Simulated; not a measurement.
# BSi₂H (singlet): wave-function methods side by side at a displaced geometry (v1), cc-pVDZ

How much of the correlation energy of BSi₂H (singlet) does each wave-function method recover here?

Computed with an electronic-structure code, Gaussian basis. Level: cc-pVDZ, core rule «outside noble gas», up to 11 orbitals frozen.

The runs, in order: UHF; CCSD(T) on RHF; CCSD(T) on UHF; BCCD(T) on RHF; CISD; CCSDT(Q) on RHF; CCSDT(Q) on UHF; CASSCF and MRCISD+Q, 8 electrons in 8 orbitals; CASSCF and MRCISD+Q(relaxed), 8 electrons in 8 orbitals; CASSCF and NEVPT2, 8 electrons in 8 orbitals.

15 further runs of the same task are left out: 6 that didn't finish, 9 set aside as unsound or not needed.

### Step 1. What is computed

The geometry is a PBE0/def2-TZVP stationary point (not a proven minimum) with its atoms shifted at random (size 0.040 Å).

4 atoms, charge 0, spin multiplicity 1.

Atoms are counted from 1 here; the program's logs count them from 0.

Bond lengths: Si1–B2 1.825 Å, B2–Si3 1.711 Å, Si3–H4 1.512 Å. Angles: Si1–B2–Si3 177.0°, B2–Si3–H4 173.0°.

In the tables R marks a restricted determinant and U an unrestricted one; 'frontier' is the active space of 8 electrons in 8 orbitals; energies count from the table's Hartree-Fock row.

### Step 2. UHF

in.yaml reads:

```yaml
crystal:
  periodic: [false, false, false]
  atoms:
    - {symbol: Si, position_ang: [0.002337, -0.001845, -2.600379]}
    - {symbol: B, position_ang: [0.001504, -0.017987, -0.775032]}
    - {symbol: Si, position_ang: [0.049468, 0.041323, 0.933955]}
    - {symbol: H, position_ang: [-0.053309, -0.021491, 2.441457]}
basis:
  gaussian: {orbitals: cc-pVDZ}
magnetization: {spin_polarized: true, initial_magnetization: 0}
hamiltonian: {xc: hf}
output: {orbitals: {seedname: orbitals}}
```

Run with:

```
dft run in.yaml --threads 1 --pin off --events-out ev --progress --plain --max-ram 2393MiB
```

Standard output:

```text
Functional definition: HF
  name "HF"
  cite "Fock, Z. Phys. 61, 126 (1930) doi:10.1007/BF01340294"
  parent pbe
  exchange = exact_x
  correlation = 0
545 factors; integrals over basis functions are off by at most 1.2e-3 eV
mean field evaluation 1: about -16404.1536 eV, gradient 1.6e1 eV
mean field evaluation 2: about -16404.2205 eV, gradient 1.6e1 eV
mean field evaluation 4: about -16406.2831 eV, gradient 2.5e0 eV
mean field evaluation 8: about -16406.3873 eV, gradient 3.3e-1 eV
mean field evaluation 16: about -16406.4637 eV, gradient 6.3e-1 eV
mean field evaluation 32: about -16406.6091 eV, gradient 1.1e-1 eV
mean field evaluation 64: about -16406.8878 eV, gradient 2.3e0 eV
mean field evaluation 96: about -16402.8651 eV, gradient 1.2e1 eV
mean field evaluation 128: about -16406.9894 eV, gradient 5.8e-1 eV
mean field evaluation 160: about -16404.6700 eV, gradient 7.4e0 eV
mean field evaluation 192: about -16407.0150 eV, gradient 4.5e-1 eV
mean field evaluation 224: about -16403.9366 eV, gradient 7.4e0 eV
mean field evaluation 256: about -16405.2354 eV, gradient 3.1e0 eV
mean field evaluation 288: about -16403.1478 eV, gradient 1.2e1 eV
mean field evaluation 320: about -16406.6028 eV, gradient 3.6e-1 eV
mean field evaluation 352: about -16405.9334 eV, gradient 8.0e-2 eV
mean field evaluation 384: about -16406.3894 eV, gradient 5.0e-4 eV
mean field -16407.07153380 eV, -602.9487577545 hartree, gradient 4.0e-5 eV, S^2 1.235184; 9 other end points of the search recorded, 0 dependent functions left out
reference -16407.07153380 eV, -602.9487577545 hartree; 17, 17 occupied and 38, 38 virtual orbitals, 545 factors
Total energy: -16407.07153380 eV, -602.9487577545 hartree
```

Wall time 4.3 s (1 thread of Arm Neoverse V2, shared host).

From the report: ⟨S²⟩ of the determinant 1.235 (pure singlet: 0.00). The determinant is far from a pure spin state, so its energy mixes those of several spin states (harmless only where they are near-degenerate, as at dissociation).

The unrestricted solution breaks the spin symmetry, so the restricted determinant is unstable here.

### Step 3. CCSD(T) on RHF

Changes to in.yaml since step 2:

```diff
@@ -9,4 +9,3 @@
   gaussian: {orbitals: cc-pVDZ}
-magnetization: {spin_polarized: true, initial_magnetization: 0}
-hamiltonian: {xc: hf}
-output: {orbitals: {seedname: orbitals}}
+magnetization: {spin_polarized: false}
+correlation: {method: ccsd_t, electrons: outside_noble_gas}
```

The command is unchanged.

Standard output, cut to the lines that bear on the results:

```text
Functional definition: HF
  name "HF"
  cite "Fock, Z. Phys. 61, 126 (1930) doi:10.1007/BF01340294"
  parent pbe
[...]
545 factors; integrals over basis functions are off by at most 1.2e-3 eV
[...]
mean field -16406.38935594 eV, -602.9236881808 hartree, gradient 1.1e-6 eV, S^2 0.000000; 4 other end points of the search recorded, 0 dependent functions left out; unrestricted orbitals would lower it
11 core orbitals not correlated: weight in the atoms' cores, before any rotation towards them, 1.000 or more for the frozen orbitals, at most 0.000 for the correlated occupied ones
reference -16406.38935594 eV, -602.9236881808 hartree; 6, 6 occupied and 38, 38 virtual orbitals, 545 factors
second order -7.31589302 eV of doubles, -0.00000000 eV of singles
cycle   1  -7.45905796 eV  change   -1.4e-1 eV  update   1.4e-1
[...]
cycle  14  -7.98528207 eV  change   -4.6e-6 eV  update   4.1e-6
perturbative correction -0.63942819 eV, -0.0234985524 hartree
Total energy: -16415.01406620 eV, -603.2406404365 hartree
```

Wall time 2.4 s (1 thread of Arm Neoverse V2, shared host).

From the report: correlation -8.6247 eV; T1 0.027; largest double amplitude 0.13.

### Step 4. CCSD(T) on UHF

Changes to in.yaml since step 3:

```diff
@@ -9,3 +9,3 @@
   gaussian: {orbitals: cc-pVDZ}
-magnetization: {spin_polarized: false}
+magnetization: {spin_polarized: true, initial_magnetization: 0}
 correlation: {method: ccsd_t, electrons: outside_noble_gas}
```

Launched as before.

Standard output, cut to the lines that bear on the results:

```text
Functional definition: HF
  name "HF"
  cite "Fock, Z. Phys. 61, 126 (1930) doi:10.1007/BF01340294"
  parent pbe
[...]
545 factors; integrals over basis functions are off by at most 1.2e-3 eV
[...]
mean field -16407.07153380 eV, -602.9487577545 hartree, gradient 2.4e-6 eV, S^2 1.235186; 21 other end points of the search recorded, 0 dependent functions left out
determinant -16407.07153380 eV, -602.9487577545 hartree, with singles and doubles -16414.31366037 eV, -603.2149009972 hartree
determinant -16406.61039266 eV, -602.9318111304 hartree, with singles and doubles -16414.35455209 eV, -603.2164037403 hartree
determinant -16405.93382778 eV, -602.9069478296 hartree, with singles and doubles -16412.81395400 eV, -603.1597878046 hartree
determinant -16405.88390290 eV, -602.9051131239 hartree, with singles and doubles -16412.77755451 eV, -603.1584501481 hartree
[...]
determinant -16404.45766889 eV, -602.8526999911 hartree, with singles and doubles -16412.30555058 eV, -603.1411043234 hartree
determinant -16407.07153380 eV, -602.9487577545 hartree, with singles and doubles -16414.34741270 eV, -603.2161413726 hartree
determinant -16406.61039266 eV, -602.9318111304 hartree, with singles and doubles -16414.37709128 eV, -603.2172320400 hartree
determinant -16406.38935594 eV, -602.9236881808 hartree, with singles and doubles -16414.37421662 eV, -603.2171263985 hartree
11 core orbitals not correlated: weight in the atoms' cores, before any rotation towards them, 1.000 or more for the frozen orbitals, at most 0.000 for the correlated occupied ones
reference -16407.07153380 eV, -602.9487577545 hartree; 6, 6 occupied and 38, 38 virtual orbitals, 545 factors
second order -5.80006762 eV of doubles, -0.00000000 eV of singles
cycle   1  -7.27587694 eV  change    2.0e-6 eV  update   3.6e-6
perturbative correction -0.49862571 eV, -0.0183241568 hartree
Total energy: -16414.84603644 eV, -603.2344654570 hartree
```

Run time: 21 s. Hardware: 1 thread of Arm Neoverse V2, shared host.

From the report: ⟨S²⟩ of the determinant 1.235 (pure singlet: 0.00); correlation -7.7745 eV; T1 0.093; largest double amplitude 0.12. The determinant is far from a pure spin state, so its energy mixes those of several spin states (harmless only where they are near-degenerate, as at dissociation).

### Step 5. BCCD(T) on RHF

Changes to in.yaml since step 4:

```diff
@@ -9,3 +9,3 @@
   gaussian: {orbitals: cc-pVDZ}
-magnetization: {spin_polarized: true, initial_magnetization: 0}
-correlation: {method: ccsd_t, electrons: outside_noble_gas}
+magnetization: {spin_polarized: false}
+correlation: {method: bccd_t, electrons: outside_noble_gas}
```

Same command.

Standard output, cut to the lines that bear on the results:

```text
Functional definition: HF
  name "HF"
  cite "Fock, Z. Phys. 61, 126 (1930) doi:10.1007/BF01340294"
  parent pbe
[...]
545 factors; integrals over basis functions are off by at most 1.2e-3 eV
[...]
mean field -16406.38935594 eV, -602.9236881808 hartree, gradient 1.1e-6 eV, S^2 0.000000; 4 other end points of the search recorded, 0 dependent functions left out; unrestricted orbitals would lower it
11 core orbitals not correlated: weight in the atoms' cores, before any rotation towards them, 1.000 or more for the frozen orbitals, at most 0.000 for the correlated occupied ones
reference -16406.38935594 eV, -602.9236881808 hartree; 6, 6 occupied and 38, 38 virtual orbitals, 545 factors
second order -7.31589302 eV of doubles, -0.00000000 eV of singles
cycle   1  -7.47334106 eV  change   -1.6e-1 eV  update   1.4e-1
[...]
cycle  15  -7.94969781 eV  change   -3.0e-6 eV  update   5.1e-6
perturbative correction -0.67905181 eV, -0.0249546937 hartree
Total energy: -16415.01810556 eV, -603.2407888805 hartree
```

Run time: 1.7 s. Hardware: 1 thread of Arm Neoverse V2, shared host.

From the report: correlation -8.6287 eV; largest double amplitude 0.13.

### Step 6. CISD

Changes to in.yaml since step 5:

```diff
@@ -9,3 +9,2 @@
   gaussian: {orbitals: cc-pVDZ}
-magnetization: {spin_polarized: false}
-correlation: {method: bccd_t, electrons: outside_noble_gas}
+correlation: {active_space: {ras: {orbitals: [6, 0, 38], electrons: 12, max_holes: 2, max_particles: 2}, fixed_orbitals: true}}
```

Launched as before.

Standard output:

```text
Functional definition: HF
  name "HF"
  cite "Fock, Z. Phys. 61, 126 (1930) doi:10.1007/BF01340294"
  parent pbe
  exchange = exact_x
  correlation = 0
545 factors; integrals over basis functions are off by at most 1.2e-3 eV
mean field evaluation 1: about -16404.1536 eV, gradient 2.2e1 eV
mean field evaluation 2: about -16404.2205 eV, gradient 2.2e1 eV
mean field evaluation 4: about -16406.2831 eV, gradient 3.6e0 eV
mean field evaluation 8: about -16406.3873 eV, gradient 4.7e-1 eV
mean field evaluation 16: about -16404.4969 eV, gradient 1.0e1 eV
mean field -16406.38935594 eV, -602.9236881808 hartree, gradient 1.1e-6 eV, S^2 0.000000; 4 other end points of the search recorded, 0 dependent functions left out
reference -16406.38935594 eV, -602.9236881808 hartree; 17, 17 occupied and 38, 38 virtual orbitals, 545 factors
state -16413.35307183 eV, -603.1796000195 hartree
Total energy: -16413.35307183 eV, -603.1796000195 hartree
```

Wall time 1.6 s (1 thread of Arm Neoverse V2, shared host).

From the report: 73,531 determinants.

### Step 7. CCSDT(Q) on RHF

Changes to in.yaml since step 6:

```diff
@@ -9,2 +9,3 @@
   gaussian: {orbitals: cc-pVDZ}
-correlation: {active_space: {ras: {orbitals: [6, 0, 38], electrons: 12, max_holes: 2, max_particles: 2}, fixed_orbitals: true}}
+magnetization: {spin_polarized: false}
+correlation: {method: ccsdt_q, electrons: outside_noble_gas}
```

Same command.

Standard output, cut to the lines that bear on the results:

```text
Functional definition: HF
  name "HF"
  cite "Fock, Z. Phys. 61, 126 (1930) doi:10.1007/BF01340294"
  parent pbe
[...]
996 factors; integrals over basis functions are off by at most 1.4e-7 eV
[...]
mean field -16406.38938174 eV, -602.9236891287 hartree, gradient 9.2e-7 eV, S^2 0.000000; 4 other end points of the search recorded, 0 dependent functions left out; unrestricted orbitals would lower it
[...]
11 core orbitals not correlated: weight in the atoms' cores, before any rotation towards them, 1.000 or more for the frozen orbitals, at most 0.000 for the correlated occupied ones
reference -16406.38938174 eV, -602.9236891287 hartree; 6, 6 occupied and 38, 38 virtual orbitals, 996 factors
second order -7.31592096 eV of doubles, -0.00000000 eV of singles
cycle   1  -7.45906155 eV  change   -1.4e-1 eV  update   1.7e-1
[...]
cycle  22  -8.65487244 eV  change    8.2e-7 eV  update   4.0e-7
perturbative correction -0.09638795 eV, -0.0035421920 hartree
Total energy: -16415.14064213 eV, -603.2452920163 hartree
```

It took 29 s on 1 thread of Arm Neoverse V2, shared host; peak memory 0.34 GiB.

From the report: correlation -8.7513 eV; T1 0.032; largest double amplitude 0.17.

(Part 1 of 2 ends here.)
